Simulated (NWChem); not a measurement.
# TPSS/cc-pVTZ run of HF (hydrogen fluoride)

Aim: the vertical singlet–triplet gap of HF (hydrogen fluoride) at TPSS/cc-pVTZ, from 2 runs. The job is set up through an ASE script.

The calculation is run with NWChem 7.3.0.

1 further run of the same task is left out (set aside as unsound or not needed).

**Experimental background.**

NIST CCCBDB quotes, for the gas: dipole moment 1.82 D.

The runs below are set against these values where they give the same quantity.

### 1 The structure to begin with

HF: 2 atoms, total charge 0, spin state singlet. As SMILES, `F`. Geometry: relaxed at PBE0-D4/def2-TZVP.

Bond lengths: F1–H2 0.920 Å.

### 2 Energy and gradient at TPSS/cc-pVTZ

fh.xyz

```xyz
2
FH TPSS
F     -0.390000     0.144600    -0.196400
H      0.390000    -0.144600     0.196400
```

run.py

```python
from ase.io import read
from ase.calculators.nwchem import NWChem

atoms = read('fh.xyz')

calc = NWChem(
    label='fh',
    theory='dft',
    memory='2200 mb',
    basis='cc-pVTZ',
    basispar='spherical bse',
    dft={'xc': 'xtpss03 ctpss03', 'mult': '1', 'grid': 'xfine', 'convergence': 'energy 1e-08', 'iterations': '100', 'mulliken': None},
)
atoms.calc = calc

forces = atoms.get_forces()
print(f"energy = {atoms.get_potential_energy():.6f} eV")
print("forces (eV/A):")
for s, f in zip(atoms.symbols, forces):
    print(f"{s:2s} {f[0]:10.5f} {f[1]:10.5f} {f[2]:10.5f}")
print("dipole (e A):", atoms.get_dipole_moment().round(4))
```

The run is started by

```bash
$ export ASE_NWCHEM_COMMAND="nwchem PREFIX.nwi > PREFIX.nwo"
$ python run.py
```

Standard output:

```text
energy = -2734.312936 eV
forces (eV/A):
F    -0.43596    0.16162   -0.21952
H     0.43596   -0.16162    0.21952
dipole (e A): [ 0.3154 -0.1169  0.1588]
```

The calculator wrote fh.nwi:

```
title "fh"

permanent_dir fh

scratch_dir fh

start fh

geometry units angstrom nocenter noautosym noautoz
  F  -3.9000000000000001e-01 1.4460000000000001e-01 -1.9639999999999999e-01
  H  3.9000000000000001e-01 -1.4460000000000001e-01 1.9639999999999999e-01
end

memory 2200 mb

basis spherical bse noprint
   * library cc-pVTZ
end

dft
  xc xtpss03 ctpss03
  mult 1
  grid xfine
  convergence energy 1e-08
  iterations 100
  mulliken
end

task dft gradient
```

fh.nwo, shortened:

```text
[...]
         Total DFT energy =     -100.484147823958
[...]
  wavefunction    = closed shell
                         DFT ENERGY GRADIENTS
    atom               coordinates                        gradient
                 x          y          z           x          y          z
   1 F      -0.736993   0.273254  -0.371142    0.008478  -0.003143   0.004269
   2 H       0.736993  -0.273254   0.371142   -0.008478   0.003143  -0.004269
[...]
```

It took 5.1 s on 1 thread of Intel Xeon Platinum 8375C at 2.90GHz (Ice Lake), shared host; peak memory 0.12 GiB.

### 3 The triplet: a single-point energy at UTPSS/cc-pVTZ

fh.xyz

```xyz
2
FH
F     -0.390000     0.144600    -0.196400
H      0.390000    -0.144600     0.196400
```

run.py

```python
from ase.io import read
from ase.calculators.nwchem import NWChem

mol = read('fh.xyz')

calc = NWChem(
    label='fh',
    theory='dft',
    memory='2200 mb',
    basis='cc-pVTZ',
    basispar='spherical bse',
    dft={'xc': 'xtpss03 ctpss03', 'mult': '3', 'grid': 'xfine', 'convergence': 'energy 1e-08', 'iterations': '100', 'mulliken': None},
    task='energy',
)
mol.calc = calc

print(f"energy = {mol.get_potential_energy():.6f} eV")
```

The run is started by

```bash
$ export ASE_NWCHEM_COMMAND="nwchem PREFIX.nwi > PREFIX.nwo"
$ python run.py
```

Standard output:

```text
energy = -2724.185528 eV
```

The calculator wrote fh.nwi:

```
title "fh"

permanent_dir fh

scratch_dir fh

start fh

geometry units angstrom nocenter noautosym noautoz
  F  -3.9000000000000001e-01 1.4460000000000001e-01 -1.9639999999999999e-01
  H  3.9000000000000001e-01 -1.4460000000000001e-01 1.9639999999999999e-01
end

memory 2200 mb

basis spherical bse noprint
   * library cc-pVTZ
end

dft
  xc xtpss03 ctpss03
  mult 3
  grid xfine
  convergence energy 1e-08
  iterations 100
  mulliken
end

task dft energy
```

fh.nwo:

```text
Northwest Computational Chemistry Package (NWChem) 7.3.0
             --------------------------------------------------------

           Job information
           ---------------

    nwchem branch   = 7.3.0
    use scalapack   = T
    input           = fh.nwi
    prefix          = fh.
    data base       = fh/fh.db
    status          = startup
    nproc           =        1

           Memory information
           ------------------

    heap     =     72089598 doubles =      550.0 Mbytes
    stack    =     72089595 doubles =      550.0 Mbytes
    global   =    144179200 doubles =     1100.0 Mbytes (distinct from heap & stack)
    total    =    288358393 doubles =     2200.0 Mbytes
    verify   = yes
    hardfail = no

           Directory information
           ---------------------

  0 permanent = fh
  0 scratch   = fh

                                NWChem Input Module
                                -------------------

                                        fh
                                        --

 Scaling coordinates for geometry "geometry" by  1.889725989
 (inverse scale =  0.529177249)

                             Geometry "geometry" -> ""
                             -------------------------

 Output coordinates in angstroms (scale by  1.889725989 to convert to a.u.)

[... 13 lines left out ...]
            Nuclear Dipole moment (a.u.)
[... 38 lines left out ...]
  convergence criterion.
[... 16 lines left out ...]
          Convergence on density requested:  1.00D-05
[... 18 lines left out ...]
          Spatial weights used:  Erf1
[... 3 lines left out ...]
          Convergence aids based upon iterative change in
[... 77 lines left out ...]
         Total DFT energy =     -100.111972450368
[... 1 line left out ...]
           Coulomb energy =       53.501726071541
[... 1 line left out ...]
 Nuclear repulsion energy =        5.176952686031
[... 332 lines left out ...]
                     DFT Final Beta Molecular Orbital Analysis
[... 373 lines left out ...]
   alpha     21     22     23     24     25     26     27     28     29     30
    beta     21     22     23     24     27     26     25     30     28     29
 overlap   1.000  1.000  0.990  0.997  0.985  0.996  0.998  0.995  0.997  0.999

   alpha     31     32     33     34     35     36     37     38     39     40
    beta     31     32     33     34     35     36     37     38     40     39
 overlap   0.999  1.000  1.000  1.000  1.000  0.998  1.000  1.000  0.998  1.000

   alpha     41     42     43     44
    beta     42     41     43     44
 overlap   0.998  1.000  0.998  1.000

     --------------------------
     Expectation value of S2:
     --------------------------
      <S2> =      2.0015 (Exact =     2.0000)

 center of mass
 --------------
 x =  -0.66274024 y =   0.24572369 z =  -0.33374919

 moments of inertia (a.u.)
 ------------------
           0.813169549432           0.770952406717          -1.047130378142
           0.770952406717           2.606656335921           0.388243724819
          -1.047130378142           0.388243724819           2.365177648086

     Multipole analysis of the density
     ---------------------------------

     L   x y z        total         alpha         beta         nuclear
     -   - - -        -----         -----         ----         -------
     0   0 0 0     -0.000000     -6.000000     -4.000000     10.000000

     1   1 0 0     -0.785030      2.401902      2.709013     -5.895945
[... 8 lines of this table left out ...]
     2   0 0 2     -5.716824     -5.014682     -2.079607      1.377465

 Task  times  cpu:        4.7s     wall:        4.7s
 Total times  cpu:        4.7s     wall:        4.7s
```

It took 6 s on 1 thread of Intel Xeon Platinum 8375C at 2.90GHz (Ice Lake), shared host; peak memory 0.11 GiB.

### 4 Results

Level: TPSS/cc-pVTZ.

| quantity | value |
| --- | --- |
| singlet: total energy | -100.48415 Eh |
| singlet: dipole moment | 1.79 D |
| singlet: HOMO energy | -9.28 eV |
| singlet: LUMO energy | 0.42 eV |
| singlet: HOMO–LUMO gap | 9.70 eV |
| singlet: largest force on an atom | 0.514 eV/Å |
| triplet: total energy | -100.11197 Eh |
| triplet: dipole moment | 2.35 D |
| triplet: HOMO energy (highest over α and β) | -2.04 eV |
| triplet: ⟨S²⟩ | 2.002 |
| vertical energy of the triplet above the singlet | 10.127 eV |

In words: At this shape the triplet lies 10.13 eV (977 kJ/mol) above the singlet. The largest force (singlet) is 0.51 eV/Å: the shape isn't a stationary point for this species at this level. At TPSS/cc-pVTZ: Experiment gives 1.82 D for the dipole moment (NIST CCCBDB), so the computed value is 0.03 D (1.8 %) too low.
